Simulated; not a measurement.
# Phonon frequencies of one halide, zinc-blende CuI

Method: LDA (PAW). References are measured values corrected to a static lattice or taken at low temperature (these still hold zero-point motion).

Values in cm⁻¹.

```csv
solid,reference,LDA,error (%)
zinc-blende CuI (X TO),141†,166,+17.7
zinc-blende CuI (L TO),135†,161,+19.3
zinc-blende CuI (L LO),145†,161,+11.0
zinc-blende CuI (X TA),49†,54,+10.2
zinc-blende CuI (L LA),103†,121,+17.5
zinc-blende CuI (X LA),124†,142,+14.5
zinc-blende CuI (X LO),144†,143,-0.7
zinc-blende CuI (L TA),45†,39,-13.3
```

Over these 8 values the mean error is +9.5 %, the mean absolute error 13.0 % (median 13.9 %), and the worst case zinc-blende CuI (L TO) at +19.3 % (its reference is marked and can be at fault); the value is too high in 6 of 8 cases.

All these references are low-temperature values that still hold zero-point motion.

Spin–orbit coupling is left out, also for the solids with elements from indium on (zinc-blende CuI); its size isn't shown.

† marks references with one source in our tables, § those from which another value on file, of any temperature, differs by over 15 %.

Differences are worked out from the printed values.

Each level is taken at its own relaxed cell. The program's density-functional and Hartree–Fock values are scalar-relativistic unless marked +SOC, with PAW data made under PBE.

The program's runs of these crystals have no spin polarisation.

Of the class's solids with a reference value and a result at some level, none was set aside. Values held back for tests aren't counted. Layered and molecular crystals are counted apart.

References as tabulated in arXiv:2305.18931.

The program is a quantum-chemistry and plane-wave code.
